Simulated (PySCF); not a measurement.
**C3H6O (propylene oxide): HF/3-21G**

Wanted: a single-point energy of C3H6O (propylene oxide). 

The calculation is run with PySCF 2.14.0.

1 further run of the same task is left out (set aside as unsound or not needed).

## Step 1: Starting point

The species is C3H6O (10 atoms), meant as a singlet with charge 0. SMILES: `CC1CO1`. The shape is that of a PBE0-D4/def2-TZVP optimisation.

Bond lengths: C1–C2 1.495 Å, C2–C3 1.459 Å, C2–O4 1.420 Å, C3–O4 1.418 Å, C1–H5 1.091 Å, C1–H6 1.093 Å, C1–H7 1.093 Å, C2–H8 1.090 Å, C3–H9 1.088 Å, C3–H10 1.087 Å. Some angles: C1–C2–C3 122.2°, C1–C2–O4 116.7°, C3–C2–O4 59.0°, C2–C3–O4 59.1°, C2–O4–C3 61.9°, C1–C2–H8 115.7°, C3–C2–H8 117.1°, O4–C2–H8 113.3°, C2–C1–H5 110.5°, C2–C1–H6 110.6°.

## Step 2: The energy at HF/3-21G

mol.xyz reads:

```xyz
10
C3H6O
C      0.210800     0.403200    -1.162600
C      0.448800    -0.233800     0.169000
C     -0.546800    -0.202400     1.234900
O     -0.330600    -1.380700     0.475800
H     -0.858600     0.462700    -1.372600
H      0.629100     1.412900    -1.185300
H      0.685000    -0.176600    -1.958300
H      1.492600    -0.328400     0.468200
H     -1.496300     0.297800     1.056000
H     -0.234000    -0.254600     2.274900
```

calc.py reads:

```python
from pyscf import gto, scf

system = gto.M(
    atom='mol.xyz',
    max_memory=1860,
    basis='3-21g',
    verbose=3,
)

mf = scf.RHF(system)
mf.conv_tol = 1e-10
mf.kernel()
if not mf.converged:
    mf = mf.newton().run(mf.mo_coeff, mf.mo_occ)

energy = mf.e_tot
print('Final energy', energy)
```

Run with:

```bash
$ OMP_NUM_THREADS=1 python calc.py
```

**Question.** What will come out? Wanted: total energy; dipole moment; HOMO energy; LUMO energy; HOMO–LUMO gap.

Computed results:

At HF/3-21G:

| quantity | value |
| --- | --- |
| total energy | -190.82385 Eh |
| dipole moment | 2.58 D |
| HOMO energy | -11.63 eV |
| LUMO energy | 7.48 eV |
| HOMO–LUMO gap | 19.11 eV |

Mulliken charges run from -0.60 on C1 to +0.23 on H8; they depend strongly on the basis. Experiment gives 2.01 D for the dipole moment (NIST CCCBDB), so the computed value is 0.57 D (28 %) too high.

**Sources of the measured values.**

From NIST CCCBDB, for the gas: dipole moment 2.01 D.

Run time: the PySCF run behind this (10 atoms in its input) took 1.5 s of wall time on one thread of Intel Xeon at 2.7 GHz. The host was shared with other jobs.
